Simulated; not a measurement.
# C₂H₅NO: reading failed and doubtful runs

Aim: try 3 inputs for C₂H₅NO as typed, read how each ends, and find what has to change.

Method: the settings change from run to run; program: unnamed code, Gaussian basis.

## Step 1: The geometry

An earlier PBE0-D4 in a triple-zeta def2 set relaxation fixed the geometry.

SMILES `C/N=C/O`, 9 atoms, charge 0, spin multiplicity 1.

Atoms are counted from 1 here; the program's logs count them from 0.

Bond lengths: C1–N2 1.439 Å, C1–H5 1.093 Å, C1–H6 1.099 Å, C1–H7 1.093 Å, N2–C3 1.254 Å, C3–O4 1.339 Å, C3–H8 1.094 Å, O4–H9 0.968 Å. Angles: N2–C1–H5 109.7°, N2–C1–H6 113.7°, N2–C1–H7 109.7°, H5–C1–H6 108.3°, H5–C1–H7 106.9°, H6–C1–H7 108.3°, C1–N2–C3 118.2°, N2–C3–O4 122.8°, N2–C3–H8 125.9°, O4–C3–H8 111.3°, C3–O4–H9 106.5°.

Coordinates:

```mol
C2H5NO
  3D, bonds by distance, orders not assigned

  9  8  0  0  0  0  0  0  0  0999 V2000
    0.5850    0.9334   -0.7299 C   0  0
    0.2206    0.2233    0.4674 N   0  0
   -0.5021   -0.7949    0.3562 C   0  0
   -0.8952   -1.5237    1.4087 O   0  0
    1.6740    0.9668   -0.8208 H   0  0
    0.1746    0.4896   -1.6480 H   0  0
    0.2389    1.9684   -0.6634 H   0  0
   -0.8920   -1.2068   -0.5798 H   0  0
   -0.5152   -1.1023    2.1925 H   0  0
  1  2  8  0
  2  3  8  0
  3  4  8  0
  1  5  8  0
  1  6  8  0
  1  7  8  0
  3  8  8  0
  4  9  8  0
M  END
```

## Step 2: Try 1

The input, in.yaml:

```yaml
crystal:
  periodic: [false, false, false]
  atoms:
    - {symbol: C, position_ang: [0.584992, 0.933428, -0.729909]}
    - {symbol: N, position_ang: [0.220629, 0.223256, 0.467440]}
    - {symbol: C, position_ang: [-0.502053, -0.794938, 0.356166]}
    - {symbol: O, position_ang: [-0.895209, -1.523652, 1.408723]}
    - {symbol: H, position_ang: [1.673996, 0.966809, -0.820767]}
    - {symbol: H, position_ang: [0.174588, 0.489639, -1.648043]}
    - {symbol: H, position_ang: [0.238920, 1.968372, -0.663417]}
    - {symbol: H, position_ang: [-0.892018, -1.206847, -0.579788]}
    - {symbol: H, position_ang: [-0.515242, -1.102265, 2.192494]}
basis:
  gaussian: {orbitals: cc-pVTZ-PP}
hamiltonian: {xc: {name: PBEsol}}
accuracy: high
output: {forces: true}
```

Launch:

```bash
$ dft run in.yaml --threads 2 --pin off --events-out ev --progress --plain --max-ram 4352MiB
```

Output:

```text
Functional definition: PBEsol
  name "PBEsol"
  cite "Perdew et al., Phys. Rev. Lett. 100, 136406 (2008) doi:10.1103/PhysRevLett.100.136406"
  cite "Perdew, Burke & Ernzerhof, Phys. Rev. Lett. 77, 3865 (1996) doi:10.1103/PhysRevLett.77.3865"
  parent pbesol
  exchange = pbesol_x
  correlation = pbesol_c
Error: <dir> the basis set cc-pVTZ-PP has no functions for C
```

Run time: 0.05 s. Hardware: 2 threads of Intel Xeon 6975P-C, shared host.

**Diagnosis.** Refused before any calculation. The basis set is misnamed or doesn't suit the job. Cure: name an orbital basis set that the library holds for every element here.

## Step 3: Try 2

The input, in.yaml:

```yaml
crystal:
  periodic: [false, false, false]
  atoms:
    - {symbol: C, position_ang: [0.584992, 0.933428, -0.729909]}
    - {symbol: N, position_ang: [0.220629, 0.223256, 0.467440]}
    - {symbol: C, position_ang: [-0.502053, -0.794938, 0.356166]}
    - {symbol: O, position_ang: [-0.895209, -1.523652, 1.408723]}
    - {symbol: H, position_ang: [1.673996, 0.966809, -0.820767]}
    - {symbol: H, position_ang: [0.174588, 0.489639, -1.648043]}
    - {symbol: H, position_ang: [0.238920, 1.968372, -0.663417]}
    - {symbol: H, position_ang: [-0.892018, -1.206847, -0.579788]}
    - {symbol: H, position_ang: [-0.515242, -1.102265, 2.192494]}
basis:
  gaussian: {orbitals: def2-SVPD}
hamiltonian: {xc: {name: HF}}
correlation: {method: mp2, frozen_orbitals: {C: 0}}
scf: {lower_state_search: light}
output: {forces: true}
```

Same command.

Output:

```text
Functional definition: HF
  name "HF"
  cite "Fock, Z. Phys. 61, 126 (1930) doi:10.1007/BF01340294"
  parent pbe
  exchange = exact_x
  correlation = 0
Error: "frozen_orbitals" has no count for N
```

It took 0.05 s on 2 threads of Intel Xeon 6975P-C, shared host.

**Diagnosis.** The program refused the input. Frozen orbitals are typed for one element alone, and the program wants a count for each. Cure: leave frozen_orbitals out, or give every element a count that its core really has.

## Step 4: Try 3

The input, in.yaml:

```yaml
crystal:
  periodic: [true, true, true]
  atoms:
    - {symbol: C, position_ang: [0.533626, 0.934577, -0.757268]}
    - {symbol: N, position_ang: [0.347101, 0.134195, 0.678435]}
    - {symbol: C, position_ang: [-0.387905, -0.987375, 0.590872]}
    - {symbol: O, position_ang: [-0.735643, -1.685148, 1.362963]}
    - {symbol: H, position_ang: [1.840181, 0.784361, -0.912061]}
    - {symbol: H, position_ang: [0.354636, 0.483207, -1.412740]}
    - {symbol: H, position_ang: [0.182052, 2.045707, -0.469973]}
    - {symbol: H, position_ang: [-0.898747, -1.208330, -0.511829]}
    - {symbol: H, position_ang: [-0.370971, -1.123219, 2.187860]}
basis:
  gaussian: {orbitals: cc-pVTZ}
hamiltonian: {xc: {name: HSE06}, dispersion: d3bjatm}
```

Launched as before.

Output:

```text
Error: YAML parse error: error: line 2 column 3: crystal: missing field `lattice` (a structure is typed as `lattice` and `atoms`, a molecule's as `atoms` in Å alone, or read from a run's directory, `checkpoint`)
 --> <input>:2:3
  |
1 | crystal:
2 |   periodic: [true, true, true]
  |   ^ crystal: missing field `lattice` (a structure is typed as `lattice` and `atoms`, a molecule's as `atoms` in Å alone, or read from a run's directory, `checkpoint`)
3 |   atoms:
4 |     - {symbol: C, position_ang: [0.533626, 0.934577, -0.757268]}
  |
```

Run time: 0.05 s. Hardware: 2 threads of Intel Xeon 6975P-C, shared host.

What is wrong: The program refused the input. The molecule is marked periodic without a cell. Its coordinates are also moved off the relaxed structure. Fix: set periodic to false, or give a lattice.

## Step 5: Summary

| try | level | ended | cause | time |
| --- | --- | --- | --- | --- |
| 1 | PBEsol/cc-pVTZ-PP | refused | the basis set is misnamed or doesn't suit the job | 0.05 s |
| 2 | MP2/def2-SVPD | refused | frozen orbitals are typed for one element alone, and the program wants a count for each | 0.05 s |
| 3 | HSE06/cc-pVTZ | refused | the molecule is marked periodic without a cell | 0.05 s |

**Reading.** 3 refused. A refusal costs next to no computing time.
